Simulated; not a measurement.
According to PBE (plane waves, PAW), KNbO3 in the cubic perovskite structure (Pm-3m) relaxes to a = 4.026 Å. K has 12 nearest neighbours from 2.85 Å (cuboctahedral); Nb has 6 nearest neighbours from 2.01 Å (octahedral). Against the elements it lies at -2.50 eV/atom, with no fitted shifts.

It is gapped at this level: 1.53 eV (indirect). The valence maximum lies at R and the conduction minimum at Γ. The screened hybrid HSE06 puts the gap at 2.75 eV. Gap from PBE with spin–orbit coupling: 1.49 eV.

An equation-of-state fit gives a bulk modulus of 1750 kbar. The relaxed-ion elastic constants in GPa are C11 = 380, C12 = 73.6, C44 = 93.0. The elastic constants imply a Debye temperature near 698 K. Perturbation theory gives ε∞ = 6.46. Born charges are K +1.14, Nb +9.67, O -3.60 e. The phonon dispersion is unstable, down to 243i cm⁻¹. Without the LO–TO term the highest mode at Γ lies at 57.7 meV. Bader charges are K +0.82, Nb +2.75, O -1.19 e.

Measured, for comparison: a (Å) 4.020 [high temperature; as given in Yubo Zhang, Jianwei Sun, John P. Perdew et al., Physical review. B. (2017), arXiv:1702.04817] against 4.026. The calculation is for a static lattice.

This is a known high-temperature phase of the composition, computed here at zero pressure and temperature. The cell was relaxed with PBE under the symmetry of its start. No spin polarisation was allowed. The references are the lowest solids computed at this level, not always the standard phases (solids in place of the gases). Scalar-relativistic: spin–orbit coupling is off unless named, which matters more the heavier the elements.

Potentials: the later of the program's two PAW sets.
